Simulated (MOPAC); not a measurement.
# C5H12S (butyl methyl sulfide) at MNDOD

Wanted: a geometry optimisation of C5H12S (butyl methyl sulfide). 

Program for the calculation: MOPAC 23.2.5.

14 further runs of the same task are left out: 2 that didn't finish, 12 set aside as unsound or not needed.

**Measured values to compare with.**

From CRC Handbook of Chemistry and Physics, for the gas at 298.15 K: heat of formation -24.5 kcal/mol.

The runs below are set against these values where they give the same quantity.

**1. The structure to begin with**

C5H12S: 18 atoms, total charge 0, spin state singlet. SMILES: `CCCCSC`. All atoms were displaced at random from a relaxed shape. The run starts from this shape.

Some bond lengths: C1–C2 1.524 Å, C2–C3 1.538 Å, C3–C4 1.559 Å, C4–S5 1.849 Å, S5–C6 1.830 Å, C1–H7 1.114 Å, C1–H8 1.065 Å, C1–H9 1.082 Å, C2–H10 1.079 Å, C2–H11 1.108 Å, C3–H12 1.087 Å, C3–H13 1.089 Å, C4–H14 1.077 Å, C4–H15 1.082 Å, C6–H16 1.064 Å, C6–H17 1.087 Å. Some angles: C1–C2–C3 109.8°, C2–C3–C4 110.3°, C3–C4–S5 113.9°, C4–S5–C6 99.2°, C1–C2–H10 111.0°, C1–C2–H11 109.3°, C3–C2–H10 110.2°, C3–C2–H11 108.5°, C2–C1–H7 109.4°, C2–C1–H8 112.2°.

**2. A structure relaxation at MNDOD**

Contents of calc.mop:

```
CYCLES=300 MULLIK GNORM=0.05 GRADIENTS SINGLET DISP MNDOD AUX(PRECISION=9) THREADS=1
job C5H12S
CCCCSC
C      1.105750 1    -0.523156 1     2.335962 1
C      1.196430 1    -0.245960 1     0.839786 1
C     -0.046443 1    -0.807644 1     0.129017 1
C      0.034768 1    -0.530953 1    -1.403424 1
S      0.015811 1     1.265063 1    -1.842779 1
C     -1.771910 1     1.596302 1    -1.638155 1
H      0.221829 1     0.007688 1     2.758223 1
H      0.998192 1    -1.561448 1     2.546215 1
H      1.979891 1    -0.143109 1     2.848262 1
H      1.288032 1     0.811852 1     0.648077 1
H      2.093928 1    -0.749462 1     0.428545 1
H     -0.117691 1    -1.883999 1     0.264230 1
H     -0.934353 1    -0.309500 1     0.515699 1
H      0.967153 1    -0.905133 1    -1.790567 1
H     -0.800322 1    -0.991509 1    -1.915315 1
H     -1.934192 1     2.611371 1    -1.912755 1
H     -2.053874 1     1.437293 1    -0.600075 1
H     -2.330310 1     0.935279 1    -2.278148 1
```

On the command line:

```console
$ mopac calc.mop
```

calc.out:

```text
MOPAC v23.2.5
MNDOD CALCULATION RESULTS
[...]
 *  GNORM      - EXIT WHEN GRADIENT NORM DROPS BELOW 0.050
[...]
           Empirical Formula: C5 H12 S  =    18 atoms
      MOLECULAR POINT GROUP   :   C1
[...]
 CYCLE:     1 TIME:   0.004 TIME LEFT:  2.00D  GRAD.:   148.553 HEAT: -10.31760
[...]
 CYCLE:    89 TIME:   0.000 TIME LEFT:  2.00D  GRAD.:     0.048 HEAT: -22.06641
[...]
     SCF FIELD WAS ACHIEVED
[...]
                              SUM =        -22.06641 KCAL/MOL = FINAL HEAT OF FORMATION
          TOTAL ENERGY            =       -999.05671 EV
          ELECTRONIC ENERGY       =      -4269.24589 EV
          CORE-CORE REPULSION     =       3270.18918 EV
          COSMO AREA              =        159.82 SQUARE ANGSTROMS
          COSMO VOLUME            =        152.79 CUBIC ANGSTROMS
          GRADIENT NORM           =          0.04837          =       0.01140 PER ATOM
          IONIZATION POTENTIAL    =          8.750474 EV
          HOMO LUMO ENERGIES (EV) =         -8.750  2.065
          NO. OF FILLED LEVELS    =         19
          MOLECULAR WEIGHT        =        104.2098         POINT GROUP:  C1
[...]
              NET ATOMIC CHARGES AND DIPOLE CONTRIBUTIONS
  ATOM NO.   TYPE          CHARGE      No. of ELECS.   s-Pop       p-Pop       d-Pop
    1          C           0.029142        3.9709     1.22065     2.75021
    2          C          -0.020574        4.0206     1.21875     2.80183
    3          C          -0.002609        4.0026     1.21843     2.78418
    4          C          -0.066375        4.0664     1.24693     2.81945
    5          S          -0.045163        6.0452     1.73448     4.21669     0.09399
    6          C          -0.034819        4.0348     1.24670     2.78812
    7          H          -0.005114        1.0051     1.00511
    8          H          -0.006173        1.0062     1.00617
    9          H          -0.004317        1.0043     1.00432
   10          H           0.015742        0.9843     0.98426
   11          H           0.006247        0.9938     0.99375
   12          H           0.004465        0.9955     0.99553
[...]
 DIPOLE           X         Y         Z       TOTAL
 POINT-CHG.    -0.068    -0.059     0.170     0.193
 HYBRID        -1.044    -0.847     0.314     1.381
 SUM           -1.111    -0.906     0.485     1.514
[...]
 * JOB ENDED NORMALLY *
[...]
```

It took 0.28 s on 1 thread of Intel Xeon 6975P-C (Granite Rapids), shared host.

Step by step:

```
step  energy from the first frame kept (eV)  largest force (eV/Å)
   0                                 0.0000                2.2358
   4                                -0.3484                0.9141
   8                                -0.4237                0.3025
  12                                -0.4743                0.4099
  16                                -0.4998                0.1620
  20                                -0.5038                0.0665
  24                                -0.5052                0.0353
  28                                -0.5056                0.0285
  32                                -0.5062                0.0556
  36                                -0.5072                0.0373
  40                                -0.5076                0.0130
  44                                -0.5078                0.0334
  48                                -0.5082                0.0201
  52                                -0.5085                0.0113
  56                                -0.5088                0.0158
  60                                -0.5091                0.0050
  64                                -0.5091                0.0142
  68                                -0.5092                0.0100
  72                                -0.5093                0.0126
  76                                -0.5093                0.0243
  80                                -0.5093                0.0296
  84                                -0.5095                0.0143
  88                                -0.5095                0.0009
```

After the run. Some bond lengths: C1–C2 1.532 Å, C2–C3 1.541 Å, C3–C4 1.544 Å, C4–S5 1.805 Å, S5–C6 1.793 Å, C1–H7 1.109 Å, C1–H8 1.109 Å, C1–H9 1.110 Å, C2–H10 1.114 Å, C2–H11 1.115 Å, C3–H12 1.117 Å, C3–H13 1.114 Å, C4–H14 1.117 Å, C4–H15 1.117 Å, C6–H16 1.112 Å, C6–H17 1.112 Å. Some angles: C1–C2–C3 114.4°, C2–C3–C4 116.2°, C3–C4–S5 116.6°, C4–S5–C6 109.7°, C1–C2–H10 108.3°, C1–C2–H11 108.3°, C3–C2–H10 109.9°, C3–C2–H11 109.3°, C2–C1–H7 111.9°, C2–C1–H8 111.9°.

**3. Outcome**

At MNDOD:

| quantity | value |
| --- | --- |
| total energy at the end | -36.71466 Eh |
| dipole moment | 1.51 D |
| HOMO energy | -8.75 eV |
| LUMO energy | 2.06 eV |
| HOMO–LUMO gap | 10.81 eV |
| heat of formation | -22.1 kcal/mol |

At the final geometry: Some bond lengths: C1–C2 1.532 Å, C2–C3 1.541 Å, C3–C4 1.544 Å, C4–S5 1.805 Å, S5–C6 1.793 Å, C1–H7 1.109 Å, C1–H8 1.109 Å, C1–H9 1.110 Å, C2–H10 1.114 Å, C2–H11 1.115 Å, C3–H12 1.117 Å, C3–H13 1.114 Å, C4–H14 1.117 Å, C4–H15 1.117 Å, C6–H16 1.112 Å, C6–H17 1.112 Å. Some angles: C1–C2–C3 114.4°, C2–C3–C4 116.2°, C3–C4–S5 116.6°, C4–S5–C6 109.7°, C1–C2–H10 108.3°, C1–C2–H11 108.3°, C3–C2–H10 109.9°, C3–C2–H11 109.3°, C2–C1–H7 111.9°, C2–C1–H8 111.9°. The optimisation took 88 steps and changed the energy by -0.509 eV. The measured heat of formation at 298 K is -24.5 kcal/mol (CRC Handbook of Chemistry and Physics); the method is off by +2.4 kcal/mol.
